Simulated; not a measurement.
# AlS (quartet): correlated methods under varied settings at distance Al1–S2 = 1.788 Å

Aim: run AlS (quartet) at one geometry under a spread of methods and options, and see what each costs and gives.

Computed with an electronic-structure code, Gaussian basis. Level: the settings change from run to run.

23 further runs of the same task are left out: 16 that didn't finish, 7 set aside as unsound or not needed. Runs told in other sessions of the task aren't counted.

## (1) The system

The geometry derives from a PBE0/def2-TZVP stationary point (not a proven minimum). One bond is set to the value named and the two fragments are kept rigid.

2 atoms, charge 0, spin multiplicity 4.

Atoms are counted from 1 here; the program's logs count them from 0.

Bond lengths: Al1–S2 1.788 Å.

## (2) BCCD(T) on ROHF/6-31G

in.yaml reads:

```yaml
crystal:
  periodic: [false, false, false]
  atoms:
    - {symbol: Al, position_ang: [0.000000, 0.000000, 0.000000]}
    - {symbol: S, position_ang: [0.000000, 0.000000, 1.788000]}
basis:
  gaussian: {orbitals: 6-31G}
magnetization: {spin_polarized: false, initial_magnetization: 3}
correlation: {method: bccd_t, electrons: all}
output: {forces: true}
```

Started as:

```console
> dft run in.yaml --threads 1 --pin off --events-out ev --progress --plain --max-ram 2393MiB
```

Standard output, cut to the lines that bear on the results:

```text
Functional definition: HF
  name "HF"
  cite "Fock, Z. Phys. 61, 126 (1930) doi:10.1007/BF01340294"
  parent pbe
[...]
281 factors; integrals over basis functions are off by at most 1.0e-4 eV
[...]
mean field -17393.71272113 eV, -639.2071526196 hartree, gradient 4.5e-6 eV, S^2 3.750000; 11 other end points of the search recorded, 0 dependent functions left out
[...]
determinant -17393.71272113 eV, -639.2071526196 hartree, with singles and doubles -17395.31256043 eV, -639.2659456294 hartree
determinant -17393.35352715 eV, -639.1939524842 hartree, with singles and doubles -17394.90289786 eV, -639.2508908077 hartree
determinant -17391.99214346 eV, -639.1439225563 hartree, with singles and doubles -17393.56926844 eV, -639.2018808303 hartree
determinant -17390.42135118 eV, -639.0861970049 hartree, with singles and doubles -17392.38379503 eV, -639.1583154862 hartree
determinant -17393.71272113 eV, -639.2071526196 hartree, with singles and doubles -17395.35871441 eV, -639.2676417568 hartree
determinant -17393.35352715 eV, -639.1939524842 hartree, with singles and doubles -17394.91599159 eV, -639.2513719934 hartree
reference -17393.71272113 eV, -639.2071526196 hartree; 16, 13 occupied and 10, 13 virtual orbitals, 281 factors
second order -1.26007346 eV of doubles, -0.01439244 eV of singles
cycle   1  -1.64067769 eV  change    5.3e-3 eV  update   9.5e-3
[...]
cycle  14  -1.63631835 eV  change    7.9e-7 eV  update   3.4e-7
perturbative correction -0.10410725 eV, -0.0038258708 hartree
[...]
Total energy: -17395.45314673 eV, -639.2711120808 hartree
Atom 0 at     0.000000     0.000000     0.000000 Å, force    -0.000000     0.000000   -17.223184 eV/Å
Atom 1 at     0.000000     0.000000     1.788000 Å, force    -0.000000    -0.000000    17.223184 eV/Å
Dipole moment:    -0.000000    -0.000000    -0.071196 e Å
```

It took 4 s on 1 thread of INTEL XEON PLATINUM 8581C at 2.30GHz, shared host.

From the report: correlation -1.7404 eV; largest double amplitude 0.33.

## (3) CCSDT on UHF/6-31G

in.yaml reads:

```yaml
crystal:
  periodic: [false, false, false]
  atoms:
    - {symbol: Al, position_ang: [0.000000, 0.000000, 0.000000]}
    - {symbol: S, position_ang: [0.000000, 0.000000, 1.788000]}
basis:
  gaussian: {orbitals: 6-31G}
magnetization: {spin_polarized: true, initial_magnetization: 3}
correlation: {method: ccsdt, electrons: outside_noble_gas}
```

Same command.

Standard output, cut to the lines that bear on the results:

```text
Functional definition: HF
  name "HF"
  cite "Fock, Z. Phys. 61, 126 (1930) doi:10.1007/BF01340294"
  parent pbe
[...]
502 factors; integrals over basis functions are off by at most 6.0e-8 eV
[...]
mean field -17393.73423134 eV, -639.2079431053 hartree, gradient 2.7e-6 eV, S^2 3.752854; 12 other end points of the search recorded, 0 dependent functions left out
determinant -17393.73423134 eV, -639.2079431053 hartree, with singles and doubles -17395.16025820 eV, -639.2603486258 hartree
determinant -17393.37785003 eV, -639.1948463337 hartree, with singles and doubles -17394.74984495 eV, -639.2452662168 hartree
determinant -17392.05538545 eV, -639.1462466568 hartree, with singles and doubles -17393.41675644 eV, -639.1962761179 hartree
determinant -17390.45551797 eV, -639.0874526113 hartree, with singles and doubles -17392.22694549 eV, -639.1525513718 hartree
determinant -17393.73423134 eV, -639.2079431053 hartree, with singles and doubles -17395.21063975 eV, -639.2622001135 hartree
determinant -17393.37785003 eV, -639.1948463337 hartree, with singles and doubles -17394.76411008 eV, -639.2457904509 hartree
10 core orbitals not correlated: weight in the atoms' cores, before any rotation towards them, 1.000 or more for the frozen orbitals, at most 0.000 for the correlated occupied ones
reference -17393.73423134 eV, -639.2079431053 hartree; 6, 3 occupied and 10, 13 virtual orbitals, 502 factors
second order -1.09446495 eV of doubles, -0.00000000 eV of singles
cycle   1  -1.27465282 eV  change   -1.8e-1 eV  update   5.6e-2
[...]
cycle  22  -1.68479115 eV  change   -7.2e-7 eV  update   5.5e-7
WARN: these amplitudes may be one of several solutions (largest doubles amplitude 0.93, level shift 0.00 eV)
Total energy: -17395.41902249 eV, -639.2698580381 hartree
```

Run time: 2.1 s. Hardware: 1 thread of INTEL XEON PLATINUM 8581C at 2.30GHz, shared host.

From the report: ⟨S²⟩ of the determinant 3.753 (pure quartet: 3.75); correlation -1.6848 eV; T1 0.022; largest double amplitude 0.93. The report flags that the cluster equations may have other roots.

## (4) MP2 on UHF/6-31G

in.yaml: that of step 3 with these lines changed.

```diff
@@ -8,2 +8,2 @@
 magnetization: {spin_polarized: true, initial_magnetization: 3}
-correlation: {method: ccsdt, electrons: outside_noble_gas}
+correlation: {method: mp2, electrons: outside_noble_gas}
```

The command is unchanged.

Standard output, cut to the lines that bear on the results:

```text
Functional definition: HF
  name "HF"
  cite "Fock, Z. Phys. 61, 126 (1930) doi:10.1007/BF01340294"
  parent pbe
[...]
281 factors; integrals over basis functions are off by at most 1.0e-4 eV
[...]
mean field -17393.73413052 eV, -639.2079394001 hartree, gradient 3.1e-6 eV, S^2 3.752854; 9 other end points of the search recorded, 0 dependent functions left out
10 core orbitals not correlated: weight in the atoms' cores, before any rotation towards them, 1.000 or more for the frozen orbitals, at most 0.000 for the correlated occupied ones
reference -17393.73413052 eV, -639.2079394001 hartree; 6, 3 occupied and 10, 13 virtual orbitals, 281 factors
second order -1.09445811 eV of doubles, -0.00000000 eV of singles
Total energy: -17394.82858863 eV, -639.2481599937 hartree
```

It took 0.48 s on 1 thread of INTEL XEON PLATINUM 8581C at 2.30GHz, shared host.

From the report: ⟨S²⟩ of the determinant 3.753 (pure quartet: 3.75).

## (5) CCSD on UHF/6-31G

in.yaml: that of step 4 with these lines changed.

```diff
@@ -8,2 +8,2 @@
 magnetization: {spin_polarized: true, initial_magnetization: 3}
-correlation: {method: mp2, electrons: outside_noble_gas}
+correlation: {method: ccsd, electrons: outside_noble_gas}
```

Same command.

Standard output, cut to the lines that bear on the results:

```text
Functional definition: HF
  name "HF"
  cite "Fock, Z. Phys. 61, 126 (1930) doi:10.1007/BF01340294"
  parent pbe
[...]
281 factors; integrals over basis functions are off by at most 1.0e-4 eV
[...]
mean field -17393.73413052 eV, -639.2079394001 hartree, gradient 3.1e-6 eV, S^2 3.752854; 12 other end points of the search recorded, 0 dependent functions left out
determinant -17393.73413052 eV, -639.2079394001 hartree, with singles and doubles -17395.16016820 eV, -639.2603453181 hartree
determinant -17393.37774785 eV, -639.1948425784 hartree, with singles and doubles -17394.74975511 eV, -639.2452629154 hartree
determinant -17392.05525937 eV, -639.1462420232 hartree, with singles and doubles -17393.41664683 eV, -639.1962720896 hartree
determinant -17390.45544938 eV, -639.0874500908 hartree, with singles and doubles -17392.22688125 eV, -639.1525490112 hartree
determinant -17393.73413052 eV, -639.2079394001 hartree, with singles and doubles -17395.21054875 eV, -639.2621967692 hartree
determinant -17393.37774785 eV, -639.1948425784 hartree, with singles and doubles -17394.76402058 eV, -639.2457871617 hartree
10 core orbitals not correlated: weight in the atoms' cores, before any rotation towards them, 1.000 or more for the frozen orbitals, at most 0.000 for the correlated occupied ones
reference -17393.73413052 eV, -639.2079394001 hartree; 6, 3 occupied and 10, 13 virtual orbitals, 281 factors
second order -1.09445811 eV of doubles, -0.00000000 eV of singles
cycle   1  -1.47641882 eV  change   -5.9e-7 eV  update   2.5e-6
WARN: the results are in doubt because among natural orbitals full CI differs from the method by -0.084 eV
Total energy: -17395.21054934 eV, -639.2621967910 hartree
In doubt: among natural orbitals full CI differs from the method by -0.084 eV
```

Run time: 1 s. Hardware: 1 thread of INTEL XEON PLATINUM 8581C at 2.30GHz, shared host.

From the report: ⟨S²⟩ of the determinant 3.753 (pure quartet: 3.75); correlation -1.4764 eV; T1 0.019; largest double amplitude 0.34. The program marks this result as in doubt; its last lines say why.

## (6) CASSCF(3,9)/6-31G*

in.yaml reads:

```yaml
crystal:
  periodic: [false, false, false]
  atoms:
    - {symbol: Al, position_ang: [0.000000, 0.000000, 0.000000]}
    - {symbol: S, position_ang: [0.000000, 0.000000, 1.788000]}
basis:
  gaussian: {orbitals: "6-31G*"}
magnetization: {spin_polarized: false, initial_magnetization: 3}
correlation: {active_space: {window: {electrons: 3, orbitals: 9}}}
output: {forces: true}
```

The command is unchanged.

Standard output, cut to the lines that bear on the results:

```text
Functional definition: HF
  name "HF"
  cite "Fock, Z. Phys. 61, 126 (1930) doi:10.1007/BF01340294"
  parent pbe
[...]
331 factors; integrals over basis functions are off by at most 7.9e-4 eV
[...]
mean field -17395.22108410 eV, -639.2625839363 hartree, gradient 2.8e-6 eV, S^2 3.750000; 9 other end points of the search recorded, 0 dependent functions left out
reference -17395.22108410 eV, -639.2625839363 hartree; 16, 13 occupied and 22, 25 virtual orbitals, 331 factors
state -17395.32176710 eV, -639.2662839684 hartree
[...]
Total energy: -17395.32176710 eV, -639.2662839684 hartree
Atom 0 at     0.000000     0.000000     0.000000 Å, force     0.000000    -0.000000   -14.841064 eV/Å
Atom 1 at     0.000000     0.000000     1.788000 Å, force    -0.000000     0.000000    14.841064 eV/Å
Dipole moment:    -0.000000     0.000000    -0.042836 e Å
```

Wall time 3 s (1 thread of INTEL XEON PLATINUM 8581C at 2.30GHz, shared host).

From the report: 84 determinants; active occupations 1.00, 1.00, 1.00, 0.00, 0.00, 0.00, 0.00, 0.00, 0.00.

## (7) CCSDT on ROHF/6-31G

in.yaml reads:

```yaml
crystal:
  periodic: [false, false, false]
  atoms:
    - {symbol: Al, position_ang: [0.000000, 0.000000, 0.000000]}
    - {symbol: S, position_ang: [0.000000, 0.000000, 1.788000]}
basis:
  gaussian: {orbitals: 6-31G}
magnetization: {spin_polarized: false, initial_magnetization: 3}
correlation: {method: ccsdt, electrons: outside_noble_gas}
output: {forces: true}
```

Launched as before.

Standard output, cut to the lines that bear on the results:

```text
Functional definition: HF
  name "HF"
  cite "Fock, Z. Phys. 61, 126 (1930) doi:10.1007/BF01340294"
  parent pbe
[...]
502 factors; integrals over basis functions are off by at most 6.0e-8 eV
[...]
mean field -17393.71282120 eV, -639.2071562970 hartree, gradient 3.9e-6 eV, S^2 3.750000; 11 other end points of the search recorded, 0 dependent functions left out
[...]
determinant -17393.71282120 eV, -639.2071562970 hartree, with singles and doubles -17395.16022705 eV, -639.2603474812 hartree
determinant -17393.35362844 eV, -639.1939562065 hartree, with singles and doubles -17394.74932338 eV, -639.2452470497 hartree
determinant -17391.99226613 eV, -639.1439270644 hartree, with singles and doubles -17393.41628248 eV, -639.1962587000 hartree
determinant -17390.42141956 eV, -639.0861995178 hartree, with singles and doubles -17392.22548624 eV, -639.1524977455 hartree
determinant -17393.71282120 eV, -639.2071562970 hartree, with singles and doubles -17395.20977434 eV, -639.2621683102 hartree
determinant -17393.35362844 eV, -639.1939562065 hartree, with singles and doubles -17394.76358680 eV, -639.2457712207 hartree
10 core orbitals not correlated: weight in the atoms' cores, before any rotation towards them, 1.000 or more for the frozen orbitals, at most 0.000 for the correlated occupied ones
reference -17393.71282120 eV, -639.2071562970 hartree; 6, 3 occupied and 10, 13 virtual orbitals, 502 factors
second order -1.09593155 eV of doubles, -0.01390701 eV of singles
cycle   1  -1.29422025 eV  change   -1.8e-1 eV  update   5.6e-2
[...]
cycle  24  -1.70606987 eV  change    7.3e-7 eV  update   1.4e-7
WARN: these amplitudes may be one of several solutions (largest doubles amplitude 0.93, level shift 0.00 eV)
[...]
Total energy: -17395.41889107 eV, -639.2698532083 hartree
Atom 0 at     0.000000     0.000000     0.000000 Å, force     0.000000     0.000000   -17.216895 eV/Å
Atom 1 at     0.000000     0.000000     1.788000 Å, force     0.000000    -0.000000    17.216895 eV/Å
Dipole moment:     0.000000     0.000000    -0.057960 e Å
```

It took 3.7 s on 1 thread of INTEL XEON PLATINUM 8581C at 2.30GHz, shared host.

From the report: correlation -1.7061 eV; T1 0.024; largest double amplitude 0.93. The report flags that the cluster equations may have other roots.

## (8) All runs side by side

Where basis and cores are those of an earlier FCI/6-31G run (-17395.4243 eV), and the records show the same count of frozen orbitals and kind of state, the miss against it is given; a blank cell means that this couldn't be shown. † marks a result that the program doubts.

```tsv
level	correlated	functions	energy (eV)	from FCI (meV)	time
BCCD(T) on ROHF/6-31G	all	26	-17395.4531		4 s
CCSDT on UHF/6-31G †	outside noble gas	26	-17395.4190	5.3	2.1 s
MP2 on UHF/6-31G	outside noble gas	26	-17394.8286	595.7	0.48 s
CCSD on UHF/6-31G †	outside noble gas	26	-17395.2105	213.8	1 s
CASSCF(3,9)/6-31G*		38	-17395.3218		3 s
CCSDT on ROHF/6-31G †	outside noble gas	26	-17395.4189	5.4	3.7 s
```

## (9) Outcome

```
quantity                       value
    runs                           6
quickest    MP2 on UHF/6-31G, 0.48 s
 slowest  BCCD(T) on ROHF/6-31G, 4 s
```

In words: Total energies in different bases, with other cores or another treatment of relativity can't be set against each other. BCCD(T) on ROHF/6-31G took 8 times as long as MP2 on UHF/6-31G; the jobs differ in more than the method. Among the correlated runs with a miss given, it spans +5 to +596 meV.

Hardware for the timed runs behind this: one thread of Intel Xeon Platinum 8581C. The machines were shared with other jobs. The program was a development build.
